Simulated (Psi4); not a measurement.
# C2H6S (dimethyl sulfide) at BLYP/cc-pVDZ

Aim: the vertical singlet–triplet gap of C2H6S (dimethyl sulfide) at BLYP/cc-pVDZ, from 2 runs. 

The results are computed with Psi4 1.11.

1 further run of the same task is left out (set aside as unsound or not needed).

**What was measured.**

From NIST CCCBDB, for the gas: dipole moment 1.5 D.

How close the calculation comes is told below.

## Step 1: Starting point

The species is C2H6S (9 atoms), meant as a singlet with charge 0. SMILES: `CSC`. The coordinates come from a PBE0-D4/def2-TZVP relaxation.

Bond lengths: C1–S2 1.795 Å, S2–C3 1.795 Å, C1–H4 1.092 Å, C1–H5 1.090 Å, C1–H6 1.092 Å, C3–H7 1.092 Å, C3–H8 1.090 Å, C3–H9 1.092 Å. Some angles: C1–S2–C3 99.4°, S2–C1–H4 111.2°, S2–C1–H5 107.2°, S2–C1–H6 111.2°, S2–C3–H7 111.2°, S2–C3–H8 107.2°, S2–C3–H9 111.2°, H4–C1–H5 108.7°, H4–C1–H6 109.7°, H5–C1–H6 108.7°.

## Step 2: The energy at BLYP/cc-pVDZ

File input.inp:

```
memory 1600 mb

molecule system {
  0 1
  C     -0.89743094     1.97835428    -1.38422439
  S      1.56185864    -0.35035522    -1.57981104
  C      0.98757087    -2.00953476     1.32299726
  H     -2.76145679     1.09452937    -1.33546945
  H     -0.76477216     3.14828372    -3.07534030
  H     -0.65649086     3.18248777     0.27419926
  H     -0.89629710    -2.85121878     1.34265041
  H      2.38634615    -3.51734724     1.45017583
  H      1.20810191    -0.76307141     2.95269707
  units bohr
  symmetry c1
}

set {
  basis cc-pVDZ
  reference rks
  puream true
  e_convergence 1e-09
  d_convergence 1e-08
  scf_type pk
  dft_radial_points 99
  dft_spherical_points 590
}

energy_value, wavefunction = energy('blyp', return_wfn=True)
oeprop(wavefunction, 'MAYER_INDICES', 'QUADRUPOLE', 'MULLIKEN_CHARGES')
```

Launch:

```sh
$ psi4 input.inp input.out -n 1
```

input.out:

```text
[...]
  Running in c1 symmetry.
[...]
  Nuclear repulsion =  111.397065927313164
[...]
  Multiplicity = 1
[...]
  Nalpha       = 17
  Nbeta        = 17
[...]
    Number of basis functions: 76
[...]
   @RKS iter   1:  -477.49039100722160    2.40251e-02   1.20591e-02 ADIIS/DIIS
[...]
   @RKS iter  11:  -477.94333616761384   -9.60654e-12   4.62980e-09 DIIS
[...]
    Orbital Energies [Eh]
    ---------------------
    Doubly Occupied:
       1A    -88.111455     2A     -9.940397     3A     -9.940370
       4A     -7.655887     5A     -5.688181     6A     -5.683789
       7A     -5.675078     8A     -0.718117     9A     -0.629361
      10A     -0.526996    11A     -0.386270    12A     -0.383329
      13A     -0.372349    14A     -0.353276    15A     -0.315575
      16A     -0.265401    17A     -0.171392
[...]
  @RKS Final Energy:  -477.94333616761384
   => Energetics <=
    Nuclear Repulsion Energy =            111.3970659273131645
    One-Electron Energy =                -877.3828312910984550
    Two-Electron Energy =                 326.7739014072557211
    DFT Exchange-Correlation Energy =     -38.7314722110842879
    Empirical Dispersion Energy =           0.0000000000000000
    VV10 Nonlocal Energy =                  0.0000000000000000
    Total Energy =                       -477.9433361676138361
[...]
 Multipole Moments:
 ------------------------------------------------------------------------------------
     Multipole            Electronic (a.u.)      Nuclear  (a.u.)        Total (a.u.)
 ------------------------------------------------------------------------------------
 L = 1.  Multiply by 2.5417464519 to convert [e a0] to [Debye]
 Dipole X            :          2.7255853           -3.1025308           -0.3769455
 Dipole Y            :         -0.6015287            0.6846892            0.0831605
 Dipole Z            :         -2.7838882            3.1688697            0.3849815
 Magnitude           :                                                    0.5451737
 L = 2.  Multiply by 1.3450342976 to convert [e a0^2] to [Debye ang]
 Quadrupole XX       :        -70.1498686           49.5904328          -20.5594357
 Quadrupole XY       :         40.8862130          -41.7679950           -0.8817820
[...]
  Mulliken Charges: (a.u.)
   Center  Symbol    Alpha    Beta     Spin     Total
       1     C     3.03081  3.03081  0.00000 -0.06162
       2     S     8.03877  8.03877  0.00000 -0.07753
       3     C     3.03080  3.03080  0.00000 -0.06160
       4     H     0.48345  0.48345  0.00000  0.03311
       5     H     0.48292  0.48292  0.00000  0.03417
       6     H     0.48344  0.48344  0.00000  0.03311
       7     H     0.48345  0.48345  0.00000  0.03310
       8     H     0.48292  0.48292  0.00000  0.03416
       9     H     0.48345  0.48345  0.00000  0.03310
   Total alpha = 17.00000, Total beta = 17.00000, Total charge =  0.00000
[...]
```

It took 11 s on 1 thread of AMD EPYC 9R45 (Zen 5), shared host; peak memory 0.9 GiB.

## Step 3: The triplet: energy and gradient at UBLYP/cc-pVDZ

File c2h6s.xyz:

```xyz
9
C2H6S
C     -0.474900     1.046900    -0.732500
S      0.826500    -0.185400    -0.836000
C      0.522600    -1.063400     0.700100
H     -1.461300     0.579200    -0.706700
H     -0.404700     1.666000    -1.627400
H     -0.347400     1.684100     0.145100
H     -0.474300    -1.508800     0.710500
H      1.262800    -1.861300     0.767400
H      0.639300    -0.403800     1.562500
```

File calc.py:

```python
import psi4

psi4.set_memory('1600 MB')
psi4.set_num_threads(1)
psi4.core.set_output_file('c2h6s.out', False)

with open('c2h6s.xyz') as f:
    atoms = ''.join(f.readlines()[2:])
molecule = psi4.geometry('0 3\n' + atoms + 'symmetry c1\nno_reorient\nno_com')

psi4.set_options({
    'reference': 'uks',
    'puream': True,
    'e_convergence': 1e-09,
    'd_convergence': 1e-08,
    'scf_type': 'pk',
    'dft_radial_points': 99,
    'dft_spherical_points': 590,
    'maxiter': 200,
})

E, wfn = psi4.gradient("blyp/cc-pVDZ", molecule=molecule, return_wfn=True)
psi4.oeprop(wfn, "QUADRUPOLE", "MAYER_INDICES", "DIPOLE", title="BLYP")
print('gradient / Eh bohr^-1')
print(E.np.round(6))
print(f'energy = {wfn.energy():.10f} Eh')
for k, v in sorted(psi4.core.scalar_variables().items()):
    print(f'{k:45s} {v:18.10f}')
```

Launch:

```sh
$ python calc.py
```

c2h6s.out:

```text
[...]
  Running in c1 symmetry.
[...]
  Nuclear repulsion =  111.397065897572247
[...]
  Multiplicity = 3
[...]
  Nalpha       = 18
  Nbeta        = 16
[...]
    Number of basis functions: 76
[...]
   @UKS iter   1:  -477.22942136218728    2.84995e-01   1.29534e-02 ADIIS/DIIS
[...]
   @UKS iter  12:  -477.75046656498233   -2.84217e-12   4.65632e-09 DIIS
[...]
   @S^2 Observed:                2.001825772E+00
[...]
  @UKS Final Energy:  -477.75046656498233
   => Energetics <=
    Nuclear Repulsion Energy =            111.3970658975722472
    One-Electron Energy =                -876.3720460809018959
    Two-Electron Energy =                 325.9412178032545171
    DFT Exchange-Correlation Energy =     -38.7167041849071936
    Empirical Dispersion Energy =           0.0000000000000000
    VV10 Nonlocal Energy =                  0.0000000000000000
    Total Energy =                       -477.7504665649823323
[...]
  -Total Gradient:
     Atom            X                  Y                   Z
    ------   -----------------  -----------------  -----------------
       1        0.032786066831    -0.023593246678    -0.012301941480
       2       -0.080482241316     0.017766325831     0.082201585782
       3        0.015500496803     0.012905483301    -0.037076168628
       4        0.019145169650     0.004493800623    -0.004183150194
       5       -0.003878399828    -0.001954528261     0.007603439352
       6        0.003258970307    -0.011253373993    -0.016313922537
       7        0.018206203317     0.006542136376    -0.005561730541
       8       -0.006844153677     0.004315191579     0.003347443419
       9        0.002301169745    -0.009220306350    -0.017708696185
[...]
 Multipole Moments:
 ------------------------------------------------------------------------------------
     Multipole            Electronic (a.u.)      Nuclear  (a.u.)        Total (a.u.)
 ------------------------------------------------------------------------------------
 L = 1.  Multiply by 2.5417464519 to convert [e a0] to [Debye]
 Dipole X            :        -24.2752732           24.0460091           -0.2292641
 Dipole Y            :          5.5495875           -5.4991030            0.0504845
 Dipole Z            :         24.2696338          -24.0354266            0.2342072
 Magnitude           :                                                    0.3316078
 L = 2.  Multiply by 1.3450342976 to convert [e a0^2] to [Debye ang]
 Quadrupole XX       :        -88.2331771           66.3135168          -21.9196603
 Quadrupole XY       :         46.3609746          -45.5946777            0.7662968
[...]
```

The script printed:

```text
gradient / Eh bohr^-1
[[ 0.032786 -0.023593 -0.012302]
 [-0.080482  0.017766  0.082202]
 [ 0.0155    0.012905 -0.037076]
 [ 0.019145  0.004494 -0.004183]
 [-0.003878 -0.001955  0.007603]
 [ 0.003259 -0.011253 -0.016314]
 [ 0.018206  0.006542 -0.005562]
 [-0.006844  0.004315  0.003347]
 [ 0.002301 -0.00922  -0.017709]]
energy = -477.7504665650 Eh
CURRENT ENERGY                                   -477.7504665650
CURRENT REFERENCE ENERGY                         -477.7504665650
DD SOLVATION ENERGY                                 0.0000000000
DFT FUNCTIONAL TOTAL ENERGY                      -477.7504665650
DFT TOTAL ENERGY                                 -477.7504665650
DFT VV10 ENERGY                                     0.0000000000
DFT XC ENERGY                                     -38.7167041849
GRID ELECTRONS ALPHA                               18.0000002274
GRID ELECTRONS BETA                                16.0000003762
GRID ELECTRONS TOTAL                               34.0000006036
NUCLEAR REPULSION ENERGY                          111.3970658976
ONE-ELECTRON ENERGY                              -876.3720460809
PCM POLARIZATION ENERGY                             0.0000000000
PE ENERGY                                           0.0000000000
SCF ITERATION ENERGY                             -477.7504665650
SCF ITERATIONS                                     12.0000000000
SCF TOTAL ENERGY                                 -477.7504665650
TWO-ELECTRON ENERGY                               325.9412178033
XC GRID RADIAL POINTS                              99.0000000000
XC GRID SPHERICAL POINTS                          590.0000000000
XC GRID TOTAL POINTS                           495078.0000000000
```

It took 22 s on 1 thread of AMD EPYC 9R45 (Zen 5), shared host; peak memory 0.91 GiB.

## Step 4: Summary of results

At BLYP/cc-pVDZ:

| quantity | value |
| --- | --- |
| singlet: total energy | -477.94334 Eh |
| singlet: dipole moment | 1.39 D |
| singlet: HOMO energy | -4.66 eV |
| singlet: LUMO energy | 0.67 eV |
| singlet: HOMO–LUMO gap | 5.34 eV |
| triplet: total energy | -477.75047 Eh |
| triplet: dipole moment | 0.84 D |
| triplet: HOMO energy (highest over α and β) | 0.00 eV |
| triplet: ⟨S²⟩ | 2.002 |
| triplet: largest force on an atom | 5.986 eV/Å |
| vertical energy of the triplet above the singlet | 5.248 eV |

At this shape the triplet lies 5.25 eV (121 kcal/mol) above the singlet. Mulliken charges (singlet) run from -0.08 on S2 to +0.03 on H5. At BLYP/cc-pVDZ: Experiment gives 1.50 D for the dipole moment (NIST CCCBDB), so the computed value is 0.11 D (8 %) too low.
